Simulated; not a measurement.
# BHO (singlet): from Hartree-Fock to the top rungs at distance B1–O2 = 2.257 Å, 6-31G

How much of the correlation energy of BHO (singlet) does each wave-function method recover here?

The runs use an electronic-structure code, Gaussian basis; 6-31G, core rule «outside noble gas», up to 2 orbitals frozen.

Plan: UHF; CCSD(T) on RHF; CCSD(T) on UHF; BCCD(T) on RHF; CISD; CCSDT(Q) on RHF; CCSDT(Q) on UHF; CCSDTQ on RHF; CASSCF and MRCISD+Q, 2 electrons in 2 orbitals; CASSCF and NEVPT2, 2 electrons in 2 orbitals; CASSCF and MRCISD+Q, 10 electrons in 9 orbitals; CASSCF and MRCISD+Q(relaxed), 10 electrons in 9 orbitals; CASSCF and NEVPT2, 10 electrons in 9 orbitals; Full CI.

22 further runs of the same task are left out: 8 for a known fault of the program, 8 that didn't finish, 6 set aside as unsound or not needed.

### 1 The geometry

The geometry derives from a PBE0/def2-TZVP stationary point (not a proven minimum). One bond is set to the value named and the two fragments are kept rigid.

3 atoms, charge 0, spin multiplicity 1.

Atoms are counted from 1 here; the program's logs count them from 0.

Bond lengths: B1–H3 1.173 Å.

In the tables R marks a restricted determinant and U an unrestricted one; 'pair' is the active space of 2 electrons in 2 orbitals; 'valence' is the active space of 10 electrons in 9 orbitals; energies count from the table's Hartree-Fock row.

### 2 UHF

File in.yaml:

```yaml
crystal:
  periodic: [false, false, false]
  atoms:
    - {symbol: B, position_ang: [0.000000, 0.000000, 0.361431]}
    - {symbol: O, position_ang: [0.000000, 0.000000, -1.895569]}
    - {symbol: H, position_ang: [0.000000, 0.000000, 1.534138]}
basis:
  gaussian: {orbitals: 6-31G}
magnetization: {spin_polarized: true, initial_magnetization: 0}
hamiltonian: {xc: hf}
output: {orbitals: {seedname: orbitals}}
```

Command:

```console
> dft run in.yaml --threads 1 --pin off --events-out ev --progress --plain --max-ram 2393MiB
```

Log:

```text
Functional definition: HF
  name "HF"
  cite "Fock, Z. Phys. 61, 126 (1930) doi:10.1007/BF01340294"
  parent pbe
  exchange = exact_x
  correlation = 0
233 factors; integrals over basis functions are off by at most 2.5e-4 eV
mean field evaluation 1: about -2698.5833 eV, gradient 4.5e1 eV
mean field evaluation 2: about -2698.5827 eV, gradient 4.5e1 eV
mean field evaluation 4: about -2708.5766 eV, gradient 2.7e1 eV
mean field evaluation 8: about -2716.0650 eV, gradient 1.9e-1 eV
mean field evaluation 16: about -2716.2785 eV, gradient 1.4e0 eV
mean field evaluation 32: about -2711.9263 eV, gradient 2.2e1 eV
mean field evaluation 64: about -2718.1609 eV, gradient 9.6e-4 eV
mean field evaluation 96: about -2717.9316 eV, gradient 1.6e0 eV
mean field evaluation 128: about -2715.8130 eV, gradient 1.6e0 eV
mean field evaluation 160: about -2716.7510 eV, gradient 5.8e0 eV
mean field evaluation 192: about -2716.1304 eV, gradient 4.0e0 eV
mean field evaluation 224: about -2717.2691 eV, gradient 5.2e-1 eV
mean field evaluation 256: about -2712.1200 eV, gradient 1.3e1 eV
mean field -2718.16087069 eV, -99.8905695622 hartree, gradient 8.7e-6 eV, S^2 1.774098; 15 other end points of the search recorded, 0 dependent functions left out
reference -2718.16087069 eV, -99.8905695622 hartree; 7, 7 occupied and 13, 13 virtual orbitals, 233 factors
Total energy: -2718.16087069 eV, -99.8905695622 hartree
```

It took 0.69 s on 1 thread of Intel Xeon Platinum 8375C at 2.90GHz, shared host.

From the report: ⟨S²⟩ of the determinant 1.774 (pure singlet: 0.00). The determinant is far from a pure spin state, so its energy mixes those of several spin states (harmless only where they are near-degenerate, as at dissociation).

The unrestricted solution breaks the spin symmetry, so the restricted determinant is unstable here.

### 3 CCSD(T) on RHF

in.yaml, as its differences from that of step 2:

```diff
@@ -8,4 +8,3 @@
   gaussian: {orbitals: 6-31G}
-magnetization: {spin_polarized: true, initial_magnetization: 0}
-hamiltonian: {xc: hf}
-output: {orbitals: {seedname: orbitals}}
+magnetization: {spin_polarized: false}
+correlation: {method: ccsd_t, electrons: outside_noble_gas}
```

Same command.

Log, shortened:

```text
Functional definition: HF
  name "HF"
  cite "Fock, Z. Phys. 61, 126 (1930) doi:10.1007/BF01340294"
  parent pbe
[...]
233 factors; integrals over basis functions are off by at most 2.5e-4 eV
[...]
mean field -2716.06384640 eV, -99.8135053410 hartree, gradient 3.5e-6 eV, S^2 0.000000; 8 other end points of the search recorded, 0 dependent functions left out; unrestricted orbitals would lower it
[...]
determinant -2716.06384640 eV, -99.8135053410 hartree, with singles and doubles -2721.23009089 eV, -100.0033613241 hartree
determinant -2713.01783086 eV, -99.7015663345 hartree, with singles and doubles -2717.16708924 eV, -99.8540487677 hartree
determinant -2708.82653001 eV, -99.5475388694 hartree, with singles and doubles -2712.26340147 eV, -99.6738415660 hartree
[...]
unrestricted determinant -2718.16087068 eV, -99.8905695618 hartree, S^2 1.7741
2 core orbitals not correlated: weight in the atoms' cores, before any rotation towards them, 1.000 or more for the frozen orbitals, at most 0.000 for the correlated occupied ones
reference -2716.06384640 eV, -99.8135053410 hartree; 5, 5 occupied and 13, 13 virtual orbitals, 233 factors
second order -3.62486108 eV of doubles, -0.00000000 eV of singles
cycle   1  -5.19839979 eV  change   -3.2e-2 eV  update   4.5e-2
[...]
cycle  15  -5.72142574 eV  change    3.4e-7 eV  update   3.5e-6
perturbative correction -0.72957840 eV, -0.0268115115 hartree
WARN: the results are in doubt because among natural orbitals full CI differs from the method by +0.161 eV
Total energy: -2722.51485053 eV, -100.0505753702 hartree
In doubt: among natural orbitals full CI differs from the method by +0.161 eV
```

It took 1.2 s on 1 thread of Intel Xeon Platinum 8375C at 2.90GHz, shared host.

From the report: correlation -6.4510 eV; T1 0.201; largest double amplitude 0.25. The program marks this result as in doubt; its last lines say why.

### 4 CCSD(T) on UHF

in.yaml, as its differences from that of step 3:

```diff
@@ -8,3 +8,3 @@
   gaussian: {orbitals: 6-31G}
-magnetization: {spin_polarized: false}
+magnetization: {spin_polarized: true, initial_magnetization: 0}
 correlation: {method: ccsd_t, electrons: outside_noble_gas}
```

The command is unchanged.

Log, shortened:

```text
Functional definition: HF
  name "HF"
  cite "Fock, Z. Phys. 61, 126 (1930) doi:10.1007/BF01340294"
  parent pbe
[...]
233 factors; integrals over basis functions are off by at most 2.5e-4 eV
[...]
mean field -2718.16087069 eV, -99.8905695622 hartree, gradient 6.4e-6 eV, S^2 1.774098; 38 other end points of the search recorded, 0 dependent functions left out
determinant -2718.16087069 eV, -99.8905695622 hartree, with singles and doubles -2721.29754198 eV, -100.0058401061 hartree
determinant -2717.95018396 eV, -99.8828269678 hartree, with singles and doubles -2720.90999115 eV, -99.9915978757 hartree
determinant -2717.21058861 eV, -99.8556473398 hartree, with singles and doubles -2721.20403988 eV, -100.0024039672 hartree
determinant -2717.20533661 eV, -99.8554543325 hartree, with singles and doubles -2719.98901564 eV, -99.9577526501 hartree
[...]
determinant -2715.92494502 eV, -99.8084008095 hartree, with singles and doubles -2721.27173947 eV, -100.0048918815 hartree
determinant -2715.92494502 eV, -99.8084008095 hartree, with singles and doubles -2721.63483711 eV, -100.0182354735 hartree
2 core orbitals not correlated: weight in the atoms' cores, before any rotation towards them, 1.000 or more for the frozen orbitals, at most 0.000 for the correlated occupied ones
reference -2718.16087069 eV, -99.8905695622 hartree; 5, 5 occupied and 13, 13 virtual orbitals, 233 factors
second order -2.24233499 eV of doubles, -0.00000000 eV of singles
cycle   1  -3.44326461 eV  change   -2.7e-6 eV  update   5.6e-6
[...]
cycle   9  -3.44322608 eV  change    1.9e-6 eV  update   7.6e-7
perturbative correction -0.28983477 eV, -0.0106512312 hartree
WARN: the results are in doubt because among natural orbitals full CI differs from the method by -0.190 eV
Total energy: -2721.89393154 eV, -100.0277570180 hartree
In doubt: among natural orbitals full CI differs from the method by -0.190 eV
```

Run time: 8.5 s. Hardware: 1 thread of Intel Xeon Platinum 8375C at 2.90GHz, shared host.

From the report: ⟨S²⟩ of the determinant 1.774 (pure singlet: 0.00); correlation -3.7331 eV; T1 0.116; largest double amplitude 0.32. The determinant is far from a pure spin state, so its energy mixes those of several spin states (harmless only where they are near-degenerate, as at dissociation). Mind the lines of doubt at the end of the log.

### 5 BCCD(T) on RHF

in.yaml, as its differences from that of step 4:

```diff
@@ -8,3 +8,3 @@
   gaussian: {orbitals: 6-31G}
-magnetization: {spin_polarized: true, initial_magnetization: 0}
-correlation: {method: ccsd_t, electrons: outside_noble_gas}
+magnetization: {spin_polarized: false}
+correlation: {method: bccd_t, electrons: outside_noble_gas}
```

Launched as before.

Log, shortened:

```text
Functional definition: HF
  name "HF"
  cite "Fock, Z. Phys. 61, 126 (1930) doi:10.1007/BF01340294"
  parent pbe
[...]
233 factors; integrals over basis functions are off by at most 2.5e-4 eV
[...]
mean field -2716.06384640 eV, -99.8135053410 hartree, gradient 3.5e-6 eV, S^2 0.000000; 8 other end points of the search recorded, 0 dependent functions left out; unrestricted orbitals would lower it
[...]
determinant -2716.06384640 eV, -99.8135053410 hartree, with singles and doubles -2721.23009089 eV, -100.0033613241 hartree
determinant -2713.01783086 eV, -99.7015663345 hartree, with singles and doubles -2717.16708924 eV, -99.8540487677 hartree
determinant -2708.82653001 eV, -99.5475388694 hartree, with singles and doubles -2712.26340147 eV, -99.6738415660 hartree
[...]
unrestricted determinant -2718.16087068 eV, -99.8905695618 hartree, S^2 1.7741
2 core orbitals not correlated: weight in the atoms' cores, before any rotation towards them, 1.000 or more for the frozen orbitals, at most 0.000 for the correlated occupied ones
reference -2716.06384640 eV, -99.8135053410 hartree; 5, 5 occupied and 13, 13 virtual orbitals, 233 factors
second order -3.62486108 eV of doubles, -0.00000000 eV of singles
cycle   1  -4.35552882 eV  change    8.1e-1 eV  update   2.1e-1
[...]
cycle  17  -4.72810303 eV  change   -9.7e-6 eV  update   1.5e-6
perturbative correction -1.17124437 eV, -0.0430424368 hartree
WARN: the results are in doubt because among natural orbitals full CI differs from the method by -0.353 eV
Total energy: -2721.96319380 eV, -100.0303023593 hartree
In doubt: among natural orbitals full CI differs from the method by -0.353 eV
```

It took 1.1 s on 1 thread of Intel Xeon Platinum 8375C at 2.90GHz, shared host.

From the report: correlation -5.8993 eV; largest double amplitude 0.20. Mind the lines of doubt at the end of the log.

### 6 CISD

in.yaml, as its differences from that of step 5:

```diff
@@ -8,3 +8,2 @@
   gaussian: {orbitals: 6-31G}
-magnetization: {spin_polarized: false}
-correlation: {method: bccd_t, electrons: outside_noble_gas}
+correlation: {active_space: {ras: {orbitals: [5, 0, 13], electrons: 10, max_holes: 2, max_particles: 2}, fixed_orbitals: true}}
```

The command is unchanged.

Log:

```text
Functional definition: HF
  name "HF"
  cite "Fock, Z. Phys. 61, 126 (1930) doi:10.1007/BF01340294"
  parent pbe
  exchange = exact_x
  correlation = 0
233 factors; integrals over basis functions are off by at most 2.5e-4 eV
mean field evaluation 1: about -2698.5833 eV, gradient 6.4e1 eV
mean field evaluation 2: about -2698.5827 eV, gradient 6.4e1 eV
mean field evaluation 4: about -2708.5766 eV, gradient 3.9e1 eV
mean field evaluation 8: about -2716.0650 eV, gradient 2.6e-1 eV
mean field evaluation 16: about -2707.4222 eV, gradient 1.5e1 eV
mean field evaluation 32: about -2716.0638 eV, gradient 3.3e-2 eV
mean field evaluation 64: about -2705.8177 eV, gradient 4.1e1 eV
mean field evaluation 96: about -2713.0004 eV, gradient 2.6e1 eV
mean field -2716.06384640 eV, -99.8135053410 hartree, gradient 3.5e-6 eV, S^2 0.000000; 8 other end points of the search recorded, 0 dependent functions left out
reference -2716.06384640 eV, -99.8135053410 hartree; 7, 7 occupied and 13, 13 virtual orbitals, 233 factors
state -2720.71332158 eV, -99.9843704025 hartree
Total energy: -2720.71332158 eV, -99.9843704025 hartree
```

It took 0.84 s on 1 thread of Intel Xeon Platinum 8375C at 2.90GHz, shared host.

From the report: 1,764 determinants.

### 7 CCSDT(Q) on RHF

in.yaml, as its differences from that of step 6:

```diff
@@ -8,2 +8,3 @@
   gaussian: {orbitals: 6-31G}
-correlation: {active_space: {ras: {orbitals: [5, 0, 13], electrons: 10, max_holes: 2, max_particles: 2}, fixed_orbitals: true}}
+magnetization: {spin_polarized: false}
+correlation: {method: ccsdt_q, electrons: outside_noble_gas}
```

Same command.

Log, shortened:

```text
Functional definition: HF
  name "HF"
  cite "Fock, Z. Phys. 61, 126 (1930) doi:10.1007/BF01340294"
  parent pbe
[...]
378 factors; integrals over basis functions are off by at most 9.7e-8 eV
[...]
mean field -2716.06388517 eV, -99.8135067656 hartree, gradient 3.5e-6 eV, S^2 0.000000; 8 other end points of the search recorded, 0 dependent functions left out; unrestricted orbitals would lower it
[...]
determinant -2716.06388517 eV, -99.8135067656 hartree, with singles and doubles -2721.23019802 eV, -100.0033652611 hartree
determinant -2713.01787126 eV, -99.7015678192 hartree, with singles and doubles -2717.16721201 eV, -99.8540532792 hartree
determinant -2708.82661018 eV, -99.5475418155 hartree, with singles and doubles -2712.26351760 eV, -99.6738458335 hartree
[...]
unrestricted determinant -2718.16092018 eV, -99.8905713811 hartree, S^2 1.7741
2 core orbitals not correlated: weight in the atoms' cores, before any rotation towards them, 1.000 or more for the frozen orbitals, at most 0.000 for the correlated occupied ones
reference -2716.06388517 eV, -99.8135067656 hartree; 5, 5 occupied and 13, 13 virtual orbitals, 378 factors
second order -3.62492893 eV of doubles, -0.00000000 eV of singles
cycle   1  -4.04006311 eV  change   -4.2e-1 eV  update   1.3e-1
[...]
cycle  33  -6.30165448 eV  change   -5.1e-7 eV  update   5.8e-7
perturbative correction -2.04374423 eV, -0.0751062153 hartree
WARN: the results are in doubt because among natural orbitals full CI differs from the method by +1.797 eV
Total energy: -2724.40928388 eV, -100.1201945116 hartree
In doubt: among natural orbitals full CI differs from the method by +1.797 eV
```

It took 2.8 s on 1 thread of Intel Xeon Platinum 8375C at 2.90GHz, shared host.

From the report: correlation -8.3454 eV; T1 0.239; largest double amplitude 0.31. The program marks this result as in doubt; its last lines say why.

### 8 CCSDT(Q) on UHF

in.yaml, as its differences from that of step 7:

```diff
@@ -8,3 +8,3 @@
   gaussian: {orbitals: 6-31G}
-magnetization: {spin_polarized: false}
+magnetization: {spin_polarized: true, initial_magnetization: 0}
 correlation: {method: ccsdt_q, electrons: outside_noble_gas}
```

The command is unchanged.

Log, shortened:

```text
Functional definition: HF
  name "HF"
  cite "Fock, Z. Phys. 61, 126 (1930) doi:10.1007/BF01340294"
  parent pbe
[...]
378 factors; integrals over basis functions are off by at most 9.7e-8 eV
[...]
mean field -2718.16092020 eV, -99.8905713817 hartree, gradient 7.6e-6 eV, S^2 1.774099; 38 other end points of the search recorded, 0 dependent functions left out
determinant -2718.16092020 eV, -99.8905713817 hartree, with singles and doubles -2721.29762472 eV, -100.0058431466 hartree
determinant -2717.95023771 eV, -99.8828289428 hartree, with singles and doubles -2720.91007199 eV, -99.9916008465 hartree
determinant -2717.21063886 eV, -99.8556491866 hartree, with singles and doubles -2721.20413029 eV, -100.0024072899 hartree
determinant -2717.20538052 eV, -99.8554559462 hartree, with singles and doubles -2719.98909376 eV, -99.9577555208 hartree
[...]
determinant -2715.92499366 eV, -99.8084025968 hartree, with singles and doubles -2721.27182153 eV, -100.0048948970 hartree
determinant -2715.92499366 eV, -99.8084025968 hartree, with singles and doubles -2721.63493406 eV, -100.0182390364 hartree
2 core orbitals not correlated: weight in the atoms' cores, before any rotation towards them, 1.000 or more for the frozen orbitals, at most 0.000 for the correlated occupied ones
reference -2718.16092020 eV, -99.8905713817 hartree; 5, 5 occupied and 13, 13 virtual orbitals, 378 factors
second order -2.24238053 eV of doubles, -0.00000000 eV of singles
cycle   1  -2.59085807 eV  change   -3.5e-1 eV  update   7.1e-2
[...]
cycle  10  -3.94183483 eV  change    7.1e-8 eV  update   5.5e-8
perturbative correction -0.21786900 eV, -0.0080065381 hartree
WARN: the results are in doubt because among natural orbitals full CI differs from the method by -0.111 eV
Total energy: -2722.32062403 eV, -100.0434376779 hartree
In doubt: among natural orbitals full CI differs from the method by -0.111 eV
```

Run time: 20 s. Hardware: 1 thread of Intel Xeon Platinum 8375C at 2.90GHz, shared host.

From the report: ⟨S²⟩ of the determinant 1.774 (pure singlet: 0.00); correlation -4.1597 eV; T1 0.186; largest double amplitude 0.62. The determinant is far from a pure spin state, so its energy mixes those of several spin states (harmless only where they are near-degenerate, as at dissociation). Mind the lines of doubt at the end of the log.

### 9 CCSDTQ on RHF

in.yaml, as its differences from that of step 8:

```diff
@@ -8,3 +8,3 @@
   gaussian: {orbitals: 6-31G}
-magnetization: {spin_polarized: true, initial_magnetization: 0}
-correlation: {method: ccsdt_q, electrons: outside_noble_gas}
+magnetization: {spin_polarized: false}
+correlation: {method: ccsdtq, electrons: outside_noble_gas}
```

The command is unchanged.

Log, shortened:

```text
Functional definition: HF
  name "HF"
  cite "Fock, Z. Phys. 61, 126 (1930) doi:10.1007/BF01340294"
  parent pbe
[...]
378 factors; integrals over basis functions are off by at most 9.7e-8 eV
[...]
mean field -2716.06388517 eV, -99.8135067656 hartree, gradient 3.5e-6 eV, S^2 0.000000; 8 other end points of the search recorded, 0 dependent functions left out; unrestricted orbitals would lower it
[...]
determinant -2716.06388517 eV, -99.8135067656 hartree, with singles and doubles -2721.23019802 eV, -100.0033652611 hartree
determinant -2713.01787126 eV, -99.7015678192 hartree, with singles and doubles -2717.16721201 eV, -99.8540532792 hartree
determinant -2708.82661018 eV, -99.5475418155 hartree, with singles and doubles -2712.26351760 eV, -99.6738458335 hartree
[...]
unrestricted determinant -2718.16092018 eV, -99.8905713811 hartree, S^2 1.7741
2 core orbitals not correlated: weight in the atoms' cores, before any rotation towards them, 1.000 or more for the frozen orbitals, at most 0.000 for the correlated occupied ones
reference -2716.06388517 eV, -99.8135067656 hartree; 5, 5 occupied and 13, 13 virtual orbitals, 378 factors
second order -3.62492893 eV of doubles, -0.00000000 eV of singles
cycle   1  -4.04006300 eV  change   -4.2e-1 eV  update   1.3e-1
[...]
cycle  15  -6.25041293 eV  change   -2.5e-8 eV  update   4.4e-8
Total energy: -2722.31429809 eV, -100.0432052040 hartree
```

Wall time 34 s (1 thread of Intel Xeon Platinum 8375C at 2.90GHz, shared host).

From the report: correlation -6.2504 eV; T1 0.230; largest double amplitude 0.30.

### 10 CASSCF and MRCISD+Q, 2 electrons in 2 orbitals

in.yaml, as its differences from that of step 9:

```diff
@@ -8,3 +8,2 @@
   gaussian: {orbitals: 6-31G}
-magnetization: {spin_polarized: false}
-correlation: {method: ccsdtq, electrons: outside_noble_gas}
+correlation: {method: fic_mrcisd_q, electrons: outside_noble_gas, active_space: {window: {electrons: 2, orbitals: 2}}}
```

The command is unchanged.

Log, shortened:

```text
Functional definition: HF
  name "HF"
  cite "Fock, Z. Phys. 61, 126 (1930) doi:10.1007/BF01340294"
  parent pbe
[...]
233 factors; integrals over basis functions are off by at most 2.5e-4 eV
[...]
mean field -2716.06384640 eV, -99.8135053410 hartree, gradient 3.5e-6 eV, S^2 0.000000; 8 other end points of the search recorded, 0 dependent functions left out; unrestricted orbitals would lower it
reference -2716.06384640 eV, -99.8135053410 hartree; 7, 7 occupied and 13, 13 virtual orbitals, 233 factors
state -2716.75295807 eV, -99.8388297276 hartree
contracted CI cycle   1: correlation 0.00000000 eV, 0.0000000000 hartree, residual 1.66e1 eV
contracted CI cycle   2: correlation -3.51304109 eV, -0.1291018787 hartree, residual 3.90e0 eV
contracted CI cycle   3: correlation -3.87610730 eV, -0.1424443160 hartree, residual 2.29e0 eV
[...]
contracted CI cycle  10: correlation -4.20600915 eV, -0.1545679854 hartree, residual 1.21e-2 eV
contracted CI cycle  11: correlation -4.20601310 eV, -0.1545681306 hartree, residual 6.38e-3 eV
contracted CI cycle  12: correlation -4.20601411 eV, -0.1545681676 hartree, residual 3.39e-3 eV
contracted CI cycle  13: correlation -4.20601445 eV, -0.1545681800 hartree, residual 2.06e-3 eV
contracted CI cycle  14: correlation -4.20601457 eV, -0.1545681846 hartree, residual 1.19e-3 eV
contracted CI cycle  15: correlation -4.20601461 eV, -0.1545681861 hartree, residual 7.51e-4 eV
contracted CI cycle  16: correlation -4.20601463 eV, -0.1545681866 hartree, residual 3.80e-4 eV
contracted CI cycle  17: correlation -4.20601463 eV, -0.1545681867 hartree, residual 1.58e-4 eV
contracted CI cycle  18: correlation -4.20601463 eV, -0.1545681867 hartree, residual 7.22e-5 eV
state -2716.75295807 eV, -99.8388297276 hartree; corrected -2722.00127398 eV, -100.0317017800 hartree
Total energy: -2722.00127398 eV, -100.0317017800 hartree
```

Run time: 1.4 s. Hardware: 1 thread of Intel Xeon Platinum 8375C at 2.90GHz, shared host.

From the report: 4 determinants; active occupations 1.90, 0.10.

### 11 CASSCF and NEVPT2, 2 electrons in 2 orbitals

in.yaml, as its differences from that of step 10:

```diff
@@ -8,2 +8,2 @@
   gaussian: {orbitals: 6-31G}
-correlation: {method: fic_mrcisd_q, electrons: outside_noble_gas, active_space: {window: {electrons: 2, orbitals: 2}}}
+correlation: {method: sc_nevpt2, electrons: outside_noble_gas, active_space: {window: {electrons: 2, orbitals: 2}}}
```

Same command.

Log, shortened:

```text
Functional definition: HF
  name "HF"
  cite "Fock, Z. Phys. 61, 126 (1930) doi:10.1007/BF01340294"
  parent pbe
[...]
233 factors; integrals over basis functions are off by at most 2.5e-4 eV
[...]
mean field -2716.06384640 eV, -99.8135053410 hartree, gradient 3.5e-6 eV, S^2 0.000000; 8 other end points of the search recorded, 0 dependent functions left out; unrestricted orbitals would lower it
reference -2716.06384640 eV, -99.8135053410 hartree; 7, 7 occupied and 13, 13 virtual orbitals, 233 factors
state -2716.75295807 eV, -99.8388297276 hartree
state -2716.75295807 eV, -99.8388297276 hartree; corrected -2720.21940940 eV, -99.9662194645 hartree
Total energy: -2720.21940940 eV, -99.9662194645 hartree
```

Wall time 0.69 s (1 thread of Intel Xeon Platinum 8375C at 2.90GHz, shared host).

From the report: 4 determinants; active occupations 1.90, 0.10.

(Part 1 of 2 ends here.)
